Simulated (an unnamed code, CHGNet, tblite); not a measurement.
**1T (CdI2-type) HfS2, lattice parameter a**

Reference value: 3.635 Å (measured, temperature not stated, not corrected to a static lattice; as tabulated in Björkman (2014), arXiv:1406.2436).

| level (code) | value (Å) | difference (%) |
|---|---|---|
| GFN2-xTB (tblite) | 4.228 | +16.3 |
| CHGNet 0.3.0 | 3.654 | +0.52 |
| LDA (unnamed code) | 3.555 | -2.20 |
| PBE (unnamed code) | 3.651 | +0.44 |
| PBE+SOC (unnamed code) | 3.649 | +0.39 |
| PBEsol (unnamed code) | 3.592 | -1.18 |
| PBEsol+SOC (unnamed code) | 3.590 | -1.24 |
| PBE-D3(BJ) (unnamed code) | 3.606 | -0.80 |
| PBE-D4 (unnamed code) | 3.616 | -0.52 |
| HSE06 (unnamed code) | 3.649 | +0.39 |
| HSE06-D3(BJ) (unnamed code) | 3.598 | -1.02 |
| PBE0 (unnamed code) | 3.649 | +0.39 |

Leaving aside GFN2-xTB (doubt noted below): The reference's temperature isn't stated, so close values are not ranked against it. Off by more than 1.25 %, or 1.75 % on the side where a correction would as a rule narrow the miss (bounds picked here): LDA (-2.20 %).

The measured value isn't corrected to a static lattice, so vibrations enter the comparison.  Density-functional levels without +SOC have no spin–orbit coupling. GFN2-xTB: the cell has another shape than the first-principles ones, perhaps another minimum in the same group. GFN2-xTB: the method was fitted mainly to molecules. GFN2-xTB: the run uses a supercell at the zone centre in place of a k mesh. LDA: LDA has no dispersion term either, though it tends to give short spacings of layers, chains or molecules. CHGNet 0.3.0, PBE, PBE+SOC, HSE06, PBE0: for a layered or molecular solid the relaxed cell lies over 5 % above the published volume, where the minimum can be shallow. PBE, PBE+SOC, PBEsol, PBEsol+SOC, HSE06, PBE0: the cell comes from a level without a dispersion term, which matters for the spacing of layers, chains or molecules. Cutoffs and k meshes differ between the levels. The unnamed code's density-functional and Hartree–Fock values are scalar-relativistic unless marked +SOC, with PAW data made under PBE.

Machine-learned potentials (CHGNet 0.3.0) are trained on DFT data: a solid inside that data is no test of them.

Differences are worked out from the printed values.

The unnamed code is a quantum-chemistry and plane-wave program.
